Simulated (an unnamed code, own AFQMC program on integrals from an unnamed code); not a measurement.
# SiH₂O (triplet): AFQMC on the coupled-cluster ladder at distance O1–H3 along a hydrogen transfer = 1.203 Å, cc-pVTZ, part 2 of 2

unnamed code, Gaussian basis, and an in-house AFQMC program on its integrals; all values are calculated; cc-pVTZ, frozen cores. Earlier steps stand in the parts before.

## Step 9: B2PLYP (unrestricted)

File in.yaml:

```yaml
crystal:
  periodic: [false, false, false]
  atoms:
    - {symbol: O, position_ang: [-0.923423, -0.231644, 0.000000]}
    - {symbol: H, position_ang: [-1.172732, 0.694932, 0.000000]}
    - {symbol: H, position_ang: [0.279577, -0.231644, 0.000000]}
    - {symbol: Si, position_ang: [1.816577, -0.231644, 0.000000]}
basis:
  gaussian: {orbitals: cc-pVTZ}
magnetization: {spin_polarized: true, initial_magnetization: 2}
hamiltonian: {xc: {name: B2PLYP}}
correlation: {electrons: outside_noble_gas}
```

Started as:

```sh
dft run in.yaml --threads 1 --pin off --events-out ev --progress --plain --max-ram 5632MiB --backend cpu
```

Output, shortened:

```text
Functional definition: B2PLYP
  name "B2PLYP"
  cite "Grimme, J. Chem. Phys. 124, 034108 (2006) doi:10.1063/1.2148954"
  cite "Becke, Phys. Rev. A 38, 3098 (1988) doi:10.1103/PhysRevA.38.3098"
  cite "Lee, Yang & Parr, Phys. Rev. B 37, 785 (1988) doi:10.1103/PhysRevB.37.785"
[...]
550 factors; integrals over basis functions are off by at most 1.0e-3 eV
[...]
mean field -9945.88067765 eV, -365.5043733435 hartree, gradient 3.3e-6 eV, S^2 2.017449; 4 other end points of the search recorded, 0 dependent functions left out
6 core orbitals not correlated: weight in the atoms' cores, before any rotation towards them, 1.000 or more for the frozen orbitals, at most 0.000 for the correlated occupied ones
reference -9945.88079257 eV, -365.5043775667 hartree; 7, 5 occupied and 79, 81 virtual orbitals, 550 factors
second order -11.26536144 eV of doubles, -0.00000000 eV of singles
Total energy: -9948.92244016 eV, -365.6161560539 hartree
```

Run time: 6 s. Hardware: 1 thread of AMD EPYC 7R13 (Zen 3), shared host; peak memory 1.9 GiB.

From the report: ⟨S²⟩ of the determinant 2.017 (pure triplet: 2.00).

## Step 10: CCSD(T) on UHF

Edit in.yaml of step 9 so:

```diff
@@ -8,5 +8,4 @@
 basis:
-  gaussian: {orbitals: cc-pVTZ}
+  gaussian: {orbitals: def2-TZVPP}
 magnetization: {spin_polarized: true, initial_magnetization: 2}
-hamiltonian: {xc: {name: B2PLYP}}
-correlation: {electrons: outside_noble_gas}
+correlation: {method: ccsd_t, electrons: outside_noble_gas}
```

Started as:

```sh
dft run in.yaml --threads 1 --pin off --events-out ev --progress --plain --max-ram 16896MiB --backend cuda --devices 0, --max-vram 18GiB
```

Output, shortened:

```text
Functional definition: HF
  name "HF"
  cite "Fock, Z. Phys. 61, 126 (1930) doi:10.1007/BF01340294"
  parent pbe
[...]
611 factors; integrals over basis functions are off by at most 9.7e-4 eV
[...]
mean field -9927.69551237 eV, -364.8360808459 hartree, gradient 2.1e-6 eV, S^2 2.043411; 20 other end points of the search recorded, 0 dependent functions left out
determinant -9927.69551237 eV, -364.8360808459 hartree, with singles and doubles -9937.55458187 eV, -365.1983949674 hartree
determinant -9927.64095927 eV, -364.8340760565 hartree, with singles and doubles -9937.48061890 eV, -365.1956768783 hartree
determinant -9927.29850440 eV, -364.8214910720 hartree, with singles and doubles -9937.06499345 eV, -365.1804029249 hartree
determinant -9927.11714191 eV, -364.8148261235 hartree, with singles and doubles -9937.16445332 eV, -365.1840580075 hartree
[...]
determinant -9927.69551237 eV, -364.8360808459 hartree, with singles and doubles -9937.47064940 eV, -365.1953105058 hartree
determinant -9927.64095927 eV, -364.8340760565 hartree, with singles and doubles -9937.39758806 eV, -365.1926255513 hartree
determinant -9927.29850440 eV, -364.8214910720 hartree, with singles and doubles -9936.99359761 eV, -365.1777791761 hartree
determinant -9927.11714191 eV, -364.8148261235 hartree, with singles and doubles -9937.04525236 eV, -365.1796774531 hartree
6 core orbitals not correlated: weight in the atoms' cores, before any rotation towards them, 1.000 or more for the frozen orbitals, at most 0.000 for the correlated occupied ones
reference -9927.69551237 eV, -364.8360808459 hartree; 7, 5 occupied and 88, 90 virtual orbitals, 611 factors
second order -9.09124527 eV of doubles, -0.00000000 eV of singles
cycle   1  -9.77513775 eV  change   -7.2e-7 eV  update   3.7e-6
perturbative correction -0.37812236 eV, -0.0138957403 hartree
Total energy: -9937.84877248 eV, -365.2092062727 hartree
```

Run time: 13 s. Hardware: 1 × NVIDIA H100 80GB HBM3 with 1 thread of AMD EPYC 7R13 (Zen 3), shared host; peak host memory 1.9 GiB.

From the report: ⟨S²⟩ of the determinant 2.043 (pure triplet: 2.00); correlation -10.1533 eV; T1 0.025; largest double amplitude 0.05.

## Step 11: CCSD(T) on UHF

Edit in.yaml of step 10 so:

```diff
@@ -8,3 +8,3 @@
 basis:
-  gaussian: {orbitals: def2-TZVPP}
+  gaussian: {orbitals: "def2-QZVPP.json"}
 magnetization: {spin_polarized: true, initial_magnetization: 2}
```

The command is unchanged.

Output, shortened:

```text
Functional definition: HF
  name "HF"
  cite "Fock, Z. Phys. 61, 126 (1930) doi:10.1007/BF01340294"
  parent pbe
[...]
1133 factors; integrals over basis functions are off by at most 1.3e-3 eV
[...]
mean field -9928.03369671 eV, -364.8485088913 hartree, gradient 6.3e-6 eV, S^2 2.043960; 19 other end points of the search recorded, 0 dependent functions left out
determinant -9928.03369671 eV, -364.8485088913 hartree, with singles and doubles -9938.60450493 eV, -365.2369789280 hartree
determinant -9927.97978205 eV, -364.8465275638 hartree, with singles and doubles -9938.52923876 eV, -365.2342129472 hartree
determinant -9927.62135842 eV, -364.8333557387 hartree, with singles and doubles -9938.05827867 eV, -365.2169054833 hartree
determinant -9927.44012307 eV, -364.8266954622 hartree, with singles and doubles -9938.17827550 eV, -365.2213152855 hartree
[...]
determinant -9928.03369671 eV, -364.8485088913 hartree, with singles and doubles -9938.40124831 eV, -365.2295093849 hartree
determinant -9927.97978205 eV, -364.8465275638 hartree, with singles and doubles -9938.32935001 eV, -365.2268671713 hartree
determinant -9927.62135842 eV, -364.8333557387 hartree, with singles and doubles -9937.89031720 eV, -365.2107330131 hartree
determinant -9927.44012307 eV, -364.8266954622 hartree, with singles and doubles -9937.93436589 eV, -365.2123517727 hartree
6 core orbitals not correlated: weight in the atoms' cores, before any rotation towards them, 1.000 or more for the frozen orbitals, at most 0.000 for the correlated occupied ones
reference -9928.03369671 eV, -364.8485088913 hartree; 7, 5 occupied and 174, 176 virtual orbitals, 1133 factors
second order -9.81452656 eV of doubles, -0.00000000 eV of singles
cycle   1  -10.36755291 eV  change   -1.3e-6 eV  update   3.9e-6
perturbative correction -0.43779508 eV, -0.0160886724 hartree
Total energy: -9938.83904470 eV, -365.2455981056 hartree
```

It took 40 s on 1 × NVIDIA H100 80GB HBM3 with 1 thread of AMD EPYC 7R13 (Zen 3), shared host; peak host memory 1.9 GiB.

From the report: ⟨S²⟩ of the determinant 2.044 (pure triplet: 2.00); correlation -10.8053 eV; T1 0.026; largest double amplitude 0.05.

## Step 12: Phaseless AFQMC, CISD trial on UHF

It reads the integrals that the CCSD(T) run on this determinant wrote.

Started as:

```sh
afqmc ham --method phaseless --trial cisd --walkers 1600 --populations 20 --least-time 60 --time-step 0.005 --steps-per-block 50 --equilibration-blocks 28 --max-blocks 4000 --target-error 0.00021 --factor-cut 1e-05 --start spin_pure --seed 8848 --release-times 0.24,0.51,0.99,1.62,2.4 --release-step 0.03 --release-every 3 --taylor-order 6
```

Output:

```text
orbitals 86  electrons 7 5  factors 541 of 550
reference energy -364.83625256 Eh
CCSD correlation -0.35924903 Eh in 15 cycles, weight of the determinant in the CISD state 0.8582
energy of the start -365.192978 Eh
 block  time / (1/Eh)  mean weight  energy / Eh
     1     0.250  0.9994  -365.192026
     2     0.500  1.0009  -365.198012
     3     0.750  0.9989  -365.200303
     4     1.000  1.0003  -365.202894
     5     1.250  0.9994  -365.206902
     6     1.500  0.9998  -365.208404
     7     1.750  1.0005  -365.207886
     8     2.000  1.0002  -365.208521
     9     2.250  1.0000  -365.206759
    10     2.500  1.0007  -365.209218
    13     3.250  0.9993  -365.209180
    17     4.250  1.0001  -365.212035
    21     5.250  1.0003  -365.210350
    25     6.250  1.0008  -365.208779
    29     7.250  0.9996  -365.208586
    33     8.250  1.0009  -365.209903
    37     9.250  0.9997  -365.211643
    41    10.250  1.0004  -365.210422
    45    11.250  0.9997  -365.213008
    49    12.250  0.9999  -365.210103
    53    13.250  0.9995  -365.209513
    57    14.250  0.9998  -365.209507
    61    15.250  1.0001  -365.207746
    65    16.250  0.9996  -365.210671
    69    17.250  0.9994  -365.209942
    73    18.250  1.0002  -365.211537
    77    19.250  1.0003  -365.209749
    81    20.250  0.9986  -365.209083
    85    21.250  0.9999  -365.209851
    89    22.250  1.0001  -365.208858
    93    23.250  1.0010  -365.211197
    97    24.250  0.9997  -365.208250
   101    25.250  0.9999  -365.211300
   105    26.250  1.0000  -365.211466
   109    27.250  1.0001  -365.211608
   113    28.250  0.9994  -365.209897
   117    29.250  1.0002  -365.207980
   121    30.250  1.0008  -365.206942
   125    31.250  1.0000  -365.208261
   129    32.250  0.9999  -365.209112
   133    33.250  0.9995  -365.210792
   137    34.250  0.9999  -365.210163
   141    35.250  0.9995  -365.208687
   145    36.250  0.9999  -365.208190
   149    37.250  1.0002  -365.207921
   153    38.250  1.0004  -365.211538
   157    39.250  0.9993  -365.211157
   161    40.250  1.0006  -365.209193
   165    41.250  1.0001  -365.209860
   169    42.250  0.9999  -365.209700
error from the spread of 20 populations
released: time / (1/Eh)  energy / Eh  error  mean overlap
  0.24  -365.210476  0.000172  0.9970
  0.51  -365.210698  0.000279  0.9914
  0.99  -365.211398  0.000226  0.9833
  1.62  -365.211282  0.000324  0.9772
  2.40  -365.211328  0.000361  0.9681
energy -365.209960 +/- 0.000161 Eh
```

Energy -9937.8693 ± 0.0044 eV. Caveats: constraint bias not in the error.

## Step 13: All levels side by side

On the UHF determinant, counted from CCSDT(Q) (a yardstick, not exact):

| level | energy (eV) | from CCSDT(Q) (kJ/mol) | statistical error (kJ/mol) |
| --- | --- | --- | --- |
| HF | -9927.7002 | +985.1 |  |
| MP2 | -9936.7916 | +107.9 |  |
| CCSD | -9937.4758 | +41.9 |  |
| CCSD(T) | -9937.8519 | +5.6 |  |
| CCSDT(Q) | -9937.9099 | 0.0 |  |
| Phaseless AFQMC, CISD trial, step 0.005, 1600 walkers | -9937.8693 | +3.9 | 0.4 |

The functionals' totals stand on their own zeros and serve differences with other points: PBE -9947.529 eV; r2SCAN -9951.846 eV; PBE0 -9948.020 eV; B3LYP -9954.253 eV; wB97M-V -9952.107 eV; B2PLYP -9948.922 eV.

## Step 14: Results

The summary covers parts 1 to 2.

| quantity | value |
| --- | --- |
| CCSD(T) on UHF from CCSDT(Q) | +5.6 kJ/mol |
| Phaseless AFQMC, CISD trial on UHF from CCSDT(Q) | +3.9 ± 0.4 kJ/mol |

In words: On UHF the phaseless walk with the CISD trial lies +3.9 kJ/mol from CCSDT(Q), 9 times its error bar. Error bars are statistical and leave out the constraint, the time step and what remains of the start.
